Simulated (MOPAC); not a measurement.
**C4H8 (isobutene): AM1**

Aim: a geometry optimisation of C4H8 (isobutene). 

Program for the calculation: MOPAC 23.2.5.

7 further runs of the same task are left out: 7 set aside as unsound or not needed.

**The experiment to reproduce.**

NIST CCCBDB quotes, for the gas: dipole moment 0.5 D.

From Active Thermochemical Tables, for the gas at 298.15 K: heat of formation -4.2 kcal/mol.

The runs below are set against these values where they give the same quantity.

**1. Starting point**

The species is C4H8 (12 atoms), meant as a singlet with charge 0. SMILES: `C=C(C)C`. All atoms were displaced at random from a relaxed shape. The run starts from this shape.

Bond lengths: C1–C2 1.340 Å, C2–C3 1.524 Å, C2–C4 1.498 Å, C1–H5 1.084 Å, C1–H6 1.088 Å, C3–H7 1.092 Å, C3–H8 1.095 Å, C3–H9 1.113 Å, C4–H10 1.102 Å, C4–H11 1.085 Å, C4–H12 1.107 Å. Some angles: C1–C2–C3 121.9°, C1–C2–C4 122.6°, C3–C2–C4 115.5°, C2–C1–H5 120.9°, C2–C1–H6 120.2°, C2–C3–H7 110.6°, C2–C3–H8 111.8°, C2–C3–H9 109.4°, C2–C4–H10 109.7°, C2–C4–H11 111.3°.

**2. A geometry optimisation at AM1**

input.mop

```
AM1 MULLIK CYCLES=300 BONDS DISP GNORM=0.01 CHARGE=0 AUX(PRECISION=9) THREADS=1
C4H8 charge 0

C -0.580144 1 1.430121 1 -0.259717 1
C -0.094324 1 0.198582 1 -0.050561 1
C 0.040668 1 -0.386390 1 1.350123 1
C 0.378922 1 -0.682869 1 -1.165629 1
H -0.666573 1 1.831387 1 -1.263473 1
H -0.917293 1 2.035673 1 0.579564 1
H -0.521682 1 -1.318362 1 1.433280 1
H -0.284617 1 0.321462 1 2.120031 1
H 1.107982 1 -0.633994 1 1.545849 1
H -0.178990 1 -1.632889 1 -1.150504 1
H 0.253737 1 -0.200575 1 -2.129264 1
H 1.440984 1 -0.967681 1 -1.034047 1
```

Run with:

```bash
$ mopac input.mop
```

input.out:

```text
MOPAC v23.2.5
AM1 CALCULATION RESULTS
[...]
 *  GNORM      - EXIT WHEN GRADIENT NORM DROPS BELOW 0.010
[...]
           Empirical Formula: C4 H8  =    12 atoms
      MOLECULAR POINT GROUP   :   Cs
[...]
 CYCLE:     1 TIME:   0.000 TIME LEFT:  2.00D  GRAD.:    82.780 HEAT:  1.314768
[...]
 CYCLE:    55 TIME:   0.008 TIME LEFT:  2.00D  GRAD.:     0.063 HEAT: -1.204064
[...]
     SCF FIELD WAS ACHIEVED
[...]
                              SUM =         -1.20406 KCAL/MOL = FINAL HEAT OF FORMATION
          TOTAL ENERGY            =       -622.20362 EV
          ELECTRONIC ENERGY       =      -2192.67735 EV
          CORE-CORE REPULSION     =       1570.47372 EV
          COSMO AREA              =        110.22 SQUARE ANGSTROMS
          COSMO VOLUME            =         96.12 CUBIC ANGSTROMS
          GRADIENT NORM           =          0.06255          =       0.01806 PER ATOM
          IONIZATION POTENTIAL    =          9.672560 EV
          HOMO LUMO ENERGIES (EV) =         -9.673  1.294
          NO. OF FILLED LEVELS    =         12
          MOLECULAR WEIGHT        =         56.1072         POINT GROUP:  C2v
[...]
                             CARTESIAN COORDINATES
   1    C       -0.574547149     1.416893719    -0.252558972
   2    C       -0.082773660     0.193240115    -0.038279732
   3    C        0.049948440    -0.383862125     1.322018835
   4    C        0.371741619    -0.686472132    -1.143050533
   5    H       -0.671998896     1.843779792    -1.258684213
   6    H       -0.910511218     2.067215879     0.564908192
   7    H       -0.532117008    -1.336366528     1.394085134
   8    H       -0.324907038     0.319330190     2.105130178
   9    H        1.123134396    -0.614241181     1.537964041
  10    H       -0.207068057    -1.643670747    -1.135063368
  11    H        0.235264453    -0.199477929    -2.139264507
  12    H        1.455308317    -0.933734353    -1.015670310
[...]
              NET ATOMIC CHARGES AND DIPOLE CONTRIBUTIONS
  ATOM NO.   TYPE          CHARGE      No. of ELECS.   s-Pop       p-Pop
    1          C          -0.227791        4.2278     1.24472     2.98307
    2          C          -0.107122        4.1071     1.20822     2.89890
    3          C          -0.183814        4.1838     1.21564     2.96818
    4          C          -0.183802        4.1838     1.21563     2.96817
    5          H           0.111185        0.8888     0.88881
    6          H           0.111184        0.8888     0.88882
    7          H           0.080923        0.9191     0.91908
    8          H           0.078080        0.9219     0.92192
    9          H           0.081081        0.9189     0.91892
   10          H           0.080941        0.9191     0.91906
   11          H           0.078095        0.9219     0.92191
   12          H           0.081041        0.9190     0.91896
 DIPOLE           X         Y         Z       TOTAL
 POINT-CHG.     0.137    -0.332     0.059     0.364
 HYBRID        -0.002     0.008    -0.001     0.008
 SUM            0.135    -0.325     0.057     0.356
[...]
 * JOB ENDED NORMALLY *
[...]
```

Run time: 0.14 s. Hardware: 1 thread of Arm Neoverse N1, shared host.

Step by step:

| step | energy from the first frame kept (eV) | largest force (eV/Å) |
| --- | --- | --- |
| 0 | 0.0000 | 2.0957 |
| 3 | -0.1011 | 0.5159 |
| 6 | -0.1071 | 0.2827 |
| 9 | -0.1087 | 0.1099 |
| 12 | -0.1090 | 0.0281 |
| 15 | -0.1092 | 0.0123 |
| 18 | -0.1092 | 0.0059 |
| 21 | -0.1092 | 0.0041 |
| 24 | -0.1093 | 0.0013 |
| 27 | -0.1093 | 0.0005 |
| 30 | -0.1093 | 0.0009 |
| 33 | -0.1093 | 0.0008 |
| 36 | -0.1093 | 0.0007 |
| 39 | -0.1093 | 0.0007 |
| 42 | -0.1093 | 0.0010 |
| 45 | -0.1093 | 0.0006 |
| 48 | -0.1093 | 0.0004 |
| 51 | -0.1093 | 0.0005 |
| 54 | -0.1092 | 0.0012 |

After the run. Bond lengths: C1–C2 1.336 Å, C2–C3 1.484 Å, C2–C4 1.484 Å, C1–H5 1.097 Å, C1–H6 1.097 Å, C3–H7 1.119 Å, C3–H8 1.117 Å, C3–H9 1.119 Å, C4–H10 1.119 Å, C4–H11 1.117 Å, C4–H12 1.119 Å. Some angles: C1–C2–C3 122.4°, C1–C2–C4 122.4°, C3–C2–C4 115.1°, C2–C1–H5 122.4°, C2–C1–H6 122.4°, C2–C3–H7 110.1°, C2–C3–H8 111.6°, C2–C3–H9 110.1°, C2–C4–H10 110.1°, C2–C4–H11 111.6°.

**3. What came out**

At AM1:

| quantity | value |
| --- | --- |
| total energy at the end | -22.86556 Eh |
| dipole moment | 0.36 D |
| HOMO energy | -9.67 eV |
| LUMO energy | 1.29 eV |
| HOMO–LUMO gap | 10.97 eV |
| heat of formation | -1.2 kcal/mol |

**Reading.** At the final geometry: Bond lengths: C1–C2 1.336 Å, C2–C3 1.484 Å, C2–C4 1.484 Å, C1–H5 1.097 Å, C1–H6 1.097 Å, C3–H7 1.119 Å, C3–H8 1.117 Å, C3–H9 1.119 Å, C4–H10 1.119 Å, C4–H11 1.117 Å, C4–H12 1.119 Å. Some angles: C1–C2–C3 122.4°, C1–C2–C4 122.4°, C3–C2–C4 115.1°, C2–C1–H5 122.4°, C2–C1–H6 122.4°, C2–C3–H7 110.1°, C2–C3–H8 111.6°, C2–C3–H9 110.1°, C2–C4–H10 110.1°, C2–C4–H11 111.6°. The optimisation took 54 steps and changed the energy by -0.109 eV. Mulliken charges run from -0.32 on C1 to +0.17 on H5. Experiment gives 0.50 D for the dipole moment (NIST CCCBDB), so the computed value is 0.14 D (29 %) too low. The measured heat of formation at 298 K is -4.2 kcal/mol (Active Thermochemical Tables); the method is off by +3.0 kcal/mol.
